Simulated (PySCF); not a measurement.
# SiO2 (SMILES O=[Si]=O): TPSS/cc-pVTZ

What is the vertical ionisation energy of SiO2 at TPSS/cc-pVTZ? The job is set up through a Python script.

The calculation is run with PySCF 2.14.0.

2 further runs of the same task are left out: 2 set aside as unsound or not needed.

### 1 The structure to begin with

SiO2: 3 atoms, total charge 0, spin state singlet. As SMILES, `O=[Si]=O`. The coordinates come from a PBE0-D4/def2-TZVP relaxation.

Bond lengths: O1–Si2 1.506 Å, Si2–O3 1.506 Å. Angles: O1–Si2–O3 180.0°.

### 2 The energy at TPSS/cc-pVTZ

Contents of run.py:

```python
from pyscf import gto, dft

molecule = gto.Mole()
molecule.atom = [
    ('O', (0.697730, 1.229600, 0.518760)),
    ('Si', (-0.000010, 0.000000, -0.000000)),
    ('O', (-0.697730, -1.229610, -0.518760)),
]
molecule.basis = 'cc-pvtz'
molecule.verbose = 4
molecule.max_memory = 1860
molecule.charge = 0
molecule.build()

mf = dft.RKS(molecule, xc='tpss')
mf.conv_tol = 1e-10
mf.grids.level = 5
mf.kernel()
if not mf.converged:
    mf = mf.newton().run(mf.mo_coeff, mf.mo_occ)

e_final = mf.e_tot
print('E = %.10f Eh' % e_final)
```

Command:

```bash
$ OMP_NUM_THREADS=1 python run.py
```

What it wrote:

```text
PySCF version 2.14.0

[INPUT] num. atoms = 3
[INPUT] num. electrons = 30
[INPUT] charge = 0
[INPUT] spin (= nelec alpha-beta = 2S) = 0
[INPUT] symmetry False subgroup None
[INPUT] Mole.unit = angstrom
[INPUT] Symbol           X                Y                Z      unit          X                Y                Z       unit  Magmom
[INPUT]  1 O      0.697730000000   1.229600000000   0.518760000000 AA    1.318518608893   2.323607242765   0.980314324379 Bohr   0.0
[INPUT]  2 Si    -0.000010000000   0.000000000000   0.000000000000 AA   -0.000018897261   0.000000000000   0.000000000000 Bohr   0.0
[INPUT]  3 O     -0.697730000000  -1.229610000000  -0.518760000000 AA   -1.318518608893  -2.323626140026  -0.980314324379 Bohr   0.0

nuclear repulsion = 89.9564389905779
number of shells = 27
number of NR pGTOs = 143
number of NR cGTOs = 94
basis = cc-pvtz
ecp = {}

******** <class 'pyscf.dft.rks.RKS'> ********
method = RKS
initial guess = minao
damping factor = 0
level_shift factor = 0
DIIS = <class 'pyscf.scf.diis.CDIIS'>
diis_start_cycle = 1
diis_space = 8
diis_damp = 0
SCF conv_tol = 1e-10
SCF conv_tol_grad = None
SCF max_cycles = 50
direct_scf = True
direct_scf_tol = 1e-13
XC library pyscf.dft.libxc version 7.0.0
    S. Lehtola, C. Steigemann, M. J.T. Oliveira, and M. A.L. Marques.,  SoftwareX 7, 1–5 (2018)
XC functionals = tpss
    J. Tao, J. P. Perdew, V. N. Staroverov, and G. E. Scuseria.,  Phys. Rev. Lett. 91, 146401 (2003)
    J. Tao, J. P. Perdew, V. N. Staroverov, and G. E. Scuseria.,  Phys. Rev. Lett. 91, 146401 (2003)
radial grids:
    Treutler-Ahlrichs [JCP 102, 346 (1995); DOI:10.1063/1.469408] (M4) radial grids

becke partition: Becke, JCP 88, 2547 (1988); DOI:10.1063/1.454033
pruning grids: <function nwchem_prune>
grids dens level: 5
symmetrized grids: False
atomic radii adjust function: <function treutler_atomic_radii_adjust>
small_rho_cutoff = 0
Set gradient conv threshold to 1e-05
Initial guess from minao.
tot grids = 129512
init E= -440.319326806351
  HOMO = -0.435285461504094  LUMO = -0.183108894302698  gap/eV = 6.86207
cycle= 1 E= -439.629915093498  delta_E= 0.689  |g|= 1.46  |ddm|= 1.76
  HOMO = -0.0960510271363765  LUMO = -0.0386633191689807  gap/eV = 1.56160
cycle= 2 E= -436.932150455157  delta_E=  2.7  |g|= 3.58  |ddm|= 2.17
  HOMO = -0.303355275999797  LUMO = -0.124335734998402  gap/eV = 4.87137
cycle= 3 E= -440.037734029466  delta_E= -3.11  |g|= 0.226  |ddm|= 1.78
  HOMO = -0.312106412370198  LUMO = -0.158298536428784  gap/eV = 4.18533
cycle= 4 E= -440.051931593151  delta_E= -0.0142  |g|= 0.096  |ddm|= 0.24
  HOMO = -0.304503391433018  LUMO = -0.149135936982098  gap/eV = 4.22776
cycle= 5 E= -440.053793306784  delta_E= -0.00186  |g|= 0.0308  |ddm|= 0.0583
  HOMO = -0.306831639976436  LUMO = -0.150477346143978  gap/eV = 4.25462
cycle= 6 E= -440.053979685157  delta_E= -0.000186  |g|= 0.00557  |ddm|= 0.0119
  HOMO = -0.307136177445971  LUMO = -0.150683764143578  gap/eV = 4.25729
cycle= 7 E= -440.053984903751  delta_E= -5.22e-06  |g|= 0.00135  |ddm|= 0.00195
  HOMO = -0.307159466799664  LUMO = -0.150682245756295  gap/eV = 4.25796
cycle= 8 E= -440.053984901794  delta_E= 1.96e-09  |g|= 0.00133  |ddm|= 0.000822
  HOMO = -0.307171289610516  LUMO = -0.150681444926416  gap/eV = 4.25831
cycle= 9 E= -440.053985251899  delta_E= -3.5e-07  |g|= 0.000191  |ddm|= 0.00056
  HOMO = -0.307180334805737  LUMO = -0.150683253610627  gap/eV = 4.25850
cycle= 10 E= -440.053985258878  delta_E= -6.98e-09  |g|= 6.58e-06  |ddm|= 8.47e-05
  HOMO = -0.307181308513096  LUMO = -0.150684281113698  gap/eV = 4.25850
cycle= 11 E= -440.053985258886  delta_E= -8.64e-12  |g|= 6.73e-07  |ddm|= 6.11e-06
  HOMO = -0.307181062469846  LUMO = -0.150684098712453  gap/eV = 4.25850
Extra cycle  E= -440.053985258887  delta_E= -4.55e-13  |g|= 1.56e-06  |ddm|= 9.06e-07
converged SCF energy = -440.053985258887
E = -440.0539852589 Eh
```

Wall time 22 s (1 thread of Arm Neoverse V2, shared host); peak memory 0.47 GiB.

### 3 The doublet cation, same level

Contents of calc.py:

```python
from pyscf import gto, dft

mol = gto.M(
    atom='''
O      1.318519     2.323607     0.980314
Si    -0.000019     0.000000     0.000000
O     -1.318519    -2.323626    -0.980314
''',
    unit='bohr',
    charge=1,
    verbose=3,
    spin=1,
    basis='cc-pvtz',
    max_memory=1860,
)

myscf = dft.UKS(mol)
myscf.xc = 'tpss'
myscf.grids.level = 5
myscf.conv_tol = 1e-10
myscf.kernel()
if not myscf.converged:
    myscf = myscf.newton().run(myscf.mo_coeff, myscf.mo_occ)

e_final = myscf.e_tot
print('E(%s) = %.9f' % ('TPSS', e_final))
```

Command:

```bash
$ OMP_NUM_THREADS=1 python calc.py
```

What it wrote:

```text
WARN: HOMO -0.435285474380767 >= LUMO -0.435285474380766

converged SCF energy = -439.606742745527  <S^2> = 0.76905476  2S+1 = 2.0189648
E(TPSS) = -439.606742746
```

Wall time 44 s (1 thread of Arm Neoverse V2, shared host); peak memory 0.51 GiB.

### 4 Outcome

At TPSS/cc-pVTZ:

| quantity | value |
| --- | --- |
| singlet SiO2: total energy | -440.05399 Eh |
| singlet SiO2: dipole moment | 0.00 D |
| singlet SiO2: HOMO energy | -8.36 eV |
| singlet SiO2: LUMO energy | -4.10 eV |
| singlet SiO2: HOMO–LUMO gap | 4.26 eV |
| doublet cation: total energy | -439.60674 Eh |
| doublet cation: HOMO energy (highest over α and β) | -16.65 eV |
| doublet cation: LUMO energy (lowest over α and β) | -15.99 eV |
| doublet cation: ⟨S²⟩ | 0.769 |
| vertical ionisation energy (to the doublet cation) | 12.170 eV |

**Reading.** Removing an electron at fixed nuclei costs 12.17 eV (1174 kJ/mol). −ε(HOMO) before ionisation, 8.36 eV, is 3.81 eV below this ionisation energy.
